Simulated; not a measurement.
System: cuprite Ag2O. Method: r²SCAN0 (PAW).

Run with plane-wave cutoff 520 eV, 6×6×6 k mesh, Fermi–Dirac smearing 0.01 eV, no spin polarisation, scalar-relativistic PAW data made under PBE.

The cell has the measured lattice: a = 4.7450 Å, b = 4.7450 Å, c = 4.7450 Å, α = 90.00°, β = 90.00°, γ = 90.00°.

Predict the band gap.


- band gap = 2.08 eV (on the SCF k mesh)

Measured, for comparison: band gap 1.2 eV (temperature not stated, not corrected to a static lattice, photoconductivity; as tabulated in He and Franchini (2017), arXiv:1706.08159).

Note: cell and atoms aren't relaxed at this level (pressure 0.6 GPa).

Spin–orbit coupling is not included.

The computed numbers hold no vibrational or temperature effects.

The result took very roughly 7 core-minutes.
